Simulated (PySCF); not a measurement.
# Furan, 2,5-dihydro- (C4H6O): geometry, NMR shifts, spin-spin couplings, electronic excitations and core binding energies

What NMR shifts, spin-spin couplings, electronic excitations and core binding energies should Furan, 2,5-dihydro- (C4H6O) (`C1=CCOC1`) show?

The runs use PySCF 2.14.0, with density-fitted response routines of our own; the level of theory stands in each step. All values are computed, except where a source is named. Atoms are numbered from 0 throughout.

## Step 1: The molecule as given

11 atoms, charge 0, multiplicity 1; geometry from: MMFF94s.

Bonds of the start (Å): C0–C1 1.33, C1–C2 1.48, C2–O3 1.44, O3–C4 1.44, C4–C0 1.48, C0–H5 1.08, C1–H6 1.08, C2–H7 1.09, C2–H8 1.09, C4–H9 1.09, C4–H10 1.09.

## Step 2: Geometry optimisation at PBE0-D3(BJ)/def2-SVP

What the job is given:

```
{"job": {"xc": "PBE0", "basis": "def2-SVP", "d3": "d3bj", "grid": 1, "kind": "geom"}, "charge": 0, "multiplicity": 1}
C     -0.725467     0.781181    -0.293553
C      0.569147     0.947471    -0.032989
C      1.181994    -0.352914     0.323065
O      0.119285    -1.319118     0.249186
C     -1.091757    -0.644973    -0.134565
H     -1.416506     1.559537    -0.578952
H      1.105162     1.883440    -0.071423
H      1.584877    -0.348558     1.339758
H      1.968485    -0.638911    -0.380951
H     -1.839421    -0.788400     0.650564
H     -1.455799    -1.078754    -1.070143
```

**Question.** This job is followed by: GIAO PBE0/pcSseg-1 NMR shielding, non-relativistic, gas phase; B3LYP/pcJ-1 indirect spin-spin coupling, non-relativistic, gas phase; TDDFT PBE0/def2-SVPD, vertical, gas phase, core orbitals frozen in the response; GIAO wB97X-D/pcSseg-2 NMR shielding, non-relativistic, gas phase; delta-SCF UKS SCAN, pcX-2 on the ionised atom, pcseg-1 elsewhere, spin-free X2C. What will the session give for the following? point group; rotational constants (main isotopes); 13C shifts against TMS (PBE0/pcSseg-1, means over atoms taken as alike); 1H shifts against TMS (PBE0/pcSseg-1, means over atoms taken as alike); 17O shifts against H2O (PBE0/pcSseg-1); largest coupling of the table (B3LYP/pcJ-1); lowest singlet (PBE0/def2-SVPD); brightest single state of those computed; lowest triplet; vertical ionisation energy (ΔSCF); C1s binding energies, SCAN/pcX-2; O1s binding energies, SCAN/pcX-2; range of the shift of O3.

The runs gave:

| quantity | value |
| --- | --- |
| point group | Cs |
| rotational constants (main isotopes) | 8.08, 7.99, 4.23 GHz |
| 13C shifts against TMS (PBE0/pcSseg-1, means over atoms taken as alike) | 135.0, 78.6 ppm |
| 1H shifts against TMS (PBE0/pcSseg-1, means over atoms taken as alike) | 5.98, 4.77 ppm |
| 17O shifts against H2O (PBE0/pcSseg-1) | 23.2 ppm |
| largest coupling of the table (B3LYP/pcJ-1) | 1J(C,H) C0–H5, 177.3 Hz |
| lowest singlet (PBE0/def2-SVPD) | 5.95 eV (208 nm), f = 0.084 |
| brightest single state of those computed | state 6, 7.81 eV, f = 0.186 |
| lowest triplet | 4.20 eV |
| vertical ionisation energy (ΔSCF) | 8.94 eV |
| C1s binding energies, SCAN/pcX-2 | C2 292.22, C0 290.55 eV |
| O1s binding energies, SCAN/pcX-2 | O3 538.32 eV |
| range of the shift of O3 | 17.8 to 23.2 ppm |

In words: Over 9 steps the energy fell by 0.063 eV; of the close pairs, O3–C4 changed most, 1.438 to 1.409 Å. C0, C1 (mean) (alkene CH) lies farthest downfield among carbon, at 135.0 ppm; an sp2 carbon of a C=C bond. The most deshielded hydrogen is H5, H6 (mean) (hydrogen on an alkene CH), at 5.98 ppm: olefinic region. At PBE0/pcSseg-1: Shielding is most anisotropic at C0, C1 (span 201 ppm, paramagnetic term -207 ppm). Couplings across rotatable bonds belong to this one conformer; where others are populated, the observed values are averages. The first singlet state (HOMO→LUMO 0.91, HOMO−1→LUMO 0.08) lies at 5.95 eV and is bright; of the 10 states computed, the strongest absorption comes from state 6 at 7.81 eV. The lowest triplet lies 1.75 eV below the lowest singlet (triplets in Tamm-Dancoff, singlets in full TDDFT). The dipole moment, 1.60 D, compares with 1.32 D measured (one conformer here). The C1s levels kept as sound span 1.67 eV, from C0 (alkene CH) up to C2 (allylic sp3 CH2 bonded to O). Across the 2 runs the shift of O3 moves most, between 17.8 (wB97X-D/pcSseg-2) and 23.2 ppm (PBE0/pcSseg-1).

**Sources of the measured values.**

From NIST CCCBDB Release 22 (SRD 101), experimental dipoles, for the gas: dipole moment 1.32 D.

Cost: 6 timed runs behind this (inputs of 11 atoms) took 6 to 26 s of wall time each (median 16 s), on one thread (processor not recorded). Among them: PBE0/pcSseg-1 NMR shielding, 6 s; B3LYP/pcJ-1 indirect spin-spin coupling, 10 s; TDDFT PBE0/def2-SVPD, 17 s; PBE0-D3(BJ)/def2-SVP geometry optimisation, 22 s; wB97X-D/pcSseg-2 NMR shielding, 26 s. This isn't a like-for-like benchmark.
